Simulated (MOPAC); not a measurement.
MOPAC input (PM7):

```
PM7 FORCE THERMO(298,298) PRECISE LET UHF MS=0.5 GEO-OK AUX(PRECISION=9) THREADS=1
C3H7

C    -0.03552108 1    0.53132517 1   -0.00370593 1
C     0.01110006 1   -0.18775821 1    1.27768979 1
C     0.01161867 1   -0.20547609 1   -1.27495303 1
H    -0.12534059 1    1.59895897 1   -0.01112276 1
H     0.19917791 1    0.47928641 1    2.13017297 1
H     0.20001485 1    0.44965096 1   -2.13652742 1
H    -0.94448683 1   -0.70251870 1    1.47426982 1
H     0.79335236 1   -0.96176705 1    1.29016079 1
H     0.79384414 1   -0.97957831 1   -1.27636439 1
H    -0.94393060 1   -0.72293572 1   -1.46474548 1
```

This structure of the isopropyl radical is a saddle point at PM7, not a minimum: its lowest mode is imaginary, 59.5i cm⁻¹. The log nevertheless prints "SYSTEM IS A GROUND STATE", and its thermochemistry counts that mode as a real vibration, despite the footnote on frequencies below zero. The thermal enthalpy, heat capacity and entropy are therefore not those of a minimum.

Output (shortened):

```
 *******************************************************************************
 **                                                                           **
 **                              MOPAC v23.2.5                                **
 **                                                                           **
 *******************************************************************************
 ** MOPAC's Digital Object Identifier: https://doi.org/10.5281/zenodo.6511958 **
 **                                                                           **
 ** Please cite the open-source release paper for use of this MOPAC version:  **
 ** J. E. Moussa and J. J. P. Stewart (2026)                                  **
 ** MOPAC: An open-source semiempirical molecular orbital program             **
 ** J. Open Source Softw., 11(119), 8025, https://doi.org/10.21105/joss.08025 **
 *******************************************************************************

                              PM7 CALCULATION RESULTS

 *******************************************************************************
 *  PM7        - The PM7 Hamiltonian to be used
 *  GEO-OK     - OVERRIDE INTERATOMIC DISTANCE AND OTHER SAFETY CHECKS
 *  UHF        - UNRESTRICTED HARTREE-FOCK CALCULATION
 *  MS=        - IN MECI, MAGNETIC COMPONENT OF SPIN =  0.5
 *  LET        - OVERRIDE SOME SAFETY CHECKS
 *  PRECISE    - TIGHTER CRITERIA TO BE USED
 *  FORCE      - FORCE CALCULATION SPECIFIED
 *  AUX        - OUTPUT AUXILIARY INFORMATION
 *  THERMO     - THERMODYNAMIC QUANTITIES TO BE CALCULATED
 *******************************************************************************
PM7 FORCE THERMO(298,298) PRECISE LET UHF MS=0.5 GEO-OK AUX(PRECISION=9) THREADS=1
 C3H7

   ATOM   CHEMICAL          X               Y               Z
  NUMBER   SYMBOL      (ANGSTROMS)     (ANGSTROMS)     (ANGSTROMS)

     1       C         -0.03552108  *   0.53132517  *  -0.00370593  *
     2       C          0.01110006  *  -0.18775821  *   1.27768979  *
     3       C          0.01161867  *  -0.20547609  *  -1.27495303  *
     4       H         -0.12534059  *   1.59895897  *  -0.01112276  *
     5       H          0.19917791  *   0.47928641  *   2.13017297  *
     6       H          0.20001485  *   0.44965096  *  -2.13652742  *
     7       H         -0.94448683  *  -0.70251870  *   1.47426982  *
     8       H          0.79335236  *  -0.96176705  *   1.29016079  *
     9       H          0.79384414  *  -0.97957831  *  -1.27636439  *
    10       H         -0.94393060  *  -0.72293572  *  -1.46474548  *

          CARTESIAN COORDINATES

    NO.       ATOM           X           Y           Z

     1         C         -0.0355      0.5313     -0.0037
     2         C          0.0111     -0.1878      1.2777
     3         C          0.0116     -0.2055     -1.2750
     4         H         -0.1253      1.5990     -0.0111
     5         H          0.1992      0.4793      2.1302
     6         H          0.2000      0.4497     -2.1365
     7         H         -0.9445     -0.7025      1.4743
     8         H          0.7934     -0.9618      1.2902
     9         H          0.7938     -0.9796     -1.2764
    10         H         -0.9439     -0.7229     -1.4647

 General Reference for PM7:
 "Optimization of Parameters for Semiempirical Methods VI: More Modifications to the
[...]

 VIBRATION         20   10A"          ATOM PAIR      ENERGY CONTRIBUTION    RADIAL
 FREQUENCY          2674.96         C  3 -- H  6         +28.1% ( 54.7%)     99.1%
 TRANSITION DIPOLE   0.3799         C  2 -- H  5         +28.1% ( 54.7%)     99.1%
 TRAVEL (Ang.)       0.3282         C  3 -- H  9         +18.2% ( 43.9%)     95.4%
 REDUCED MASS        0.2340         C  2 -- H  8         +18.2% ( 43.9%)     95.4%
 EFFECTIVE MASS      1.4394
 FORCE CONSTANT      0.9866

 VIBRATION         21   11A'          ATOM PAIR      ENERGY CONTRIBUTION    RADIAL
 FREQUENCY          2675.31         C  2 -- H  5         +26.7% ( 53.2%)     99.0%
 TRANSITION DIPOLE   0.6786         C  3 -- H  6         +26.7% ( 53.2%)     99.0%
 TRAVEL (Ang.)       0.3326         C  2 -- H  8         +19.6% ( 45.7%)     96.2%
 REDUCED MASS        0.2279         C  3 -- H  9         +19.6% ( 45.7%)     96.2%
 EFFECTIVE MASS      1.4375
 FORCE CONSTANT      0.9609

 VIBRATION         22   12A'          ATOM PAIR      ENERGY CONTRIBUTION    RADIAL
 FREQUENCY          2766.96         C  1 -- H  4         +52.3% ( 71.6%)    100.0%
 TRANSITION DIPOLE   0.2685         C  2 -- H  5         +12.9% ( 35.6%)     98.7%
 TRAVEL (Ang.)       0.2896         C  3 -- H  6         +12.9% ( 35.6%)     98.7%
 REDUCED MASS        0.2906         C  2 -- H  8          +5.2% ( 22.5%)     93.1%
 EFFECTIVE MASS      1.2367
 FORCE CONSTANT      1.3108

 VIBRATION         23   11A"          ATOM PAIR      ENERGY CONTRIBUTION    RADIAL
 FREQUENCY          2775.06         C  3 -- H  6         +19.9% ( 42.9%)     96.7%
 TRANSITION DIPOLE   0.5092         C  2 -- H  5         +19.9% ( 42.9%)     96.7%
 TRAVEL (Ang.)       0.3825         C  2 -- H  8         +16.2% ( 38.7%)     95.7%
 REDUCED MASS        0.1661         C  3 -- H  9         +16.2% ( 38.7%)     95.7%
 EFFECTIVE MASS      1.1346         C  3 -- H 10         +13.7% ( 35.5%)     94.4%
 FORCE CONSTANT      0.7536         C  2 -- H  7         +13.7% ( 35.5%)     94.4%

 VIBRATION         24   13A'          ATOM PAIR      ENERGY CONTRIBUTION    RADIAL
 FREQUENCY          2784.70         C  1 -- H  4         +48.0% ( 67.9%)    100.0%
 TRANSITION DIPOLE   0.5398         C  2 -- H  8         +10.9% ( 32.4%)     95.8%
 TRAVEL (Ang.)       0.3112         C  3 -- H  9         +10.9% ( 32.4%)     95.8%
 REDUCED MASS        0.2501         C  3 -- H 10          +8.0% ( 27.7%)     93.4%
 EFFECTIVE MASS      1.2939
 FORCE CONSTANT      1.1425

      SYMMETRY NUMBER FOR POINT-GROUP Cs  =  1

          SYSTEM IS A GROUND STATE

 C3H7

          MOLECULE IS NOT LINEAR

          THERE ARE 24 GENUINE VIBRATIONS IN THIS SYSTEM
          THIS THERMODYNAMICS CALCULATION IS LIMITED TO
          MOLECULES WHICH HAVE NO INTERNAL ROTATIONS

                    CALCULATED THERMODYNAMIC PROPERTIES
                                          *
   TEMP. (K)   PARTITION FUNCTION   H.O.F.    ENTHALPY  HEAT CAPACITY ENTROPY
                                   KCAL/MOL   CAL/MOLE    CAL/K/MOL  CAL/K/MOL

 298.00  VIB.     0.6153D+02                  1526.1977     9.2904    13.3077
         ROT.     0.1750D+05                   888.2803     2.9808    22.3960
         INT.     0.1077D+07                  2414.4780    12.2712    35.7036
         TRA.     0.2734D+27                  1480.4672     4.9680    37.2062
         TOT.                        4.489    3894.9452    17.2392    72.9098

   *: NOTE: HEATS OF FORMATION ARE RELATIVE TO THE
            ELEMENTS IN THEIR STANDARD STATE AT 298K
              (=  Standard Enthalpy of Formation).

            Hvib:  Zero-point energy is not included.
                   frequencies of less than zero cm-1 are not included.
            Hrot = (3/2)RT
            Htra = (3/2)RT + pV = (5/2)RT

            Heat capacity is Cp, not Cv

          For more information, see: HTTP://OpenMOPAC.net/Manual/thermochemistry.html

           FORCE CONSTANT IN CARTESIAN COORDINATES (Millidynes/A)

    ATOM   CHEMICAL       X               Y               Z
   NUMBER   SYMBOL  FORCE CONSTANT  FORCE CONSTANT  FORCE CONSTANT

      1       C        9.046580        8.273125        1.827816
      2       C        7.963354        6.388183        5.642978
      3       C        6.897864        7.453674        5.642977
      4       H        1.735472        3.459313        0.158361
      5       H        1.342240        3.384845        0.707456
      6       H        3.941432        0.785661        0.707448
      7       H        1.208091        0.782113        3.292519
      8       H        1.295338        2.000715        2.073049
      9       H        1.066665        2.229389        2.073048
     10       H        0.592794        1.397401        3.292528

 **********************
 *                    *
 * JOB ENDED NORMALLY *
 *                    *
 **********************

 == MOPAC DONE ==
```
